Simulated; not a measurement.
We consider body-centred tetragonal In, described by PBE (plane waves, PAW).

Numerical settings: plane-wave cutoff 520 eV, 24×24×24 k mesh, Fermi–Dirac smearing 0.05 eV, scalar-relativistic PAW data made under PBE.

Shape and atoms are relaxed at each volume.

Pressure at four volumes; x = ln(V/27.468 Å³). One pressure is withheld.

```json
[
 {"V (Å³/atom)": "26.369", "x": "-0.0408", "P (GPa)": "1.614"},
 {"V (Å³/atom)": "27.468", "x": "0.0000", "P (GPa)": "0.002"},
 {"V (Å³/atom)": "28.017", "x": "0.0198", "P (GPa)": "-0.667"},
 {"V (Å³/atom)": "28.566", "x": "0.0392", "P (GPa)": "?"}
]
```

Task: Pass a parabola P(x) through the three rows shown, estimate the bulk modulus and its pressure derivative near zero pressure, and predict the withheld pressure.

Result: Slopes between the rows: (0.002 − (1.614))/(0.0000 − (-0.0408)) = -39.51 and (-0.667 − (0.002))/(0.0198 − (0.0000)) = -33.79 GPa. Their difference over the span 0.0606 is c = 5.72/0.0606 = 94.4 GPa, so P(x) = 1.614 + (-39.51)(x − (-0.0408)) + 94.4 (x − (-0.0408))(x − (0.0000)). At the middle row B = −dP/dx = −[-39.51 + 94.4 × 0.0408] = 35.7 GPa, and B′ = dB/dP = 2c/B = 5.3. At x = 0.0392 the parabola gives -1.251 GPa; the run gives -1.257 GPa. The Birch–Murnaghan fit to the energies at all volumes has B0 = 35.5 GPa and B′ = 5.2.

Measured, for comparison: bulk modulus 44.7 GPa (copied from a table, unchecked, extrapolated to 0 K and zero-point effects removed; as tabulated in Lejaeghere et al. (2013), arXiv:1204.2733). Computed (rounded) less measured: bulk modulus not scored (unchecked).

Note: the bulk modulus comes from volumes at which shape and atoms were relaxed.

Spin–orbit coupling is not included.
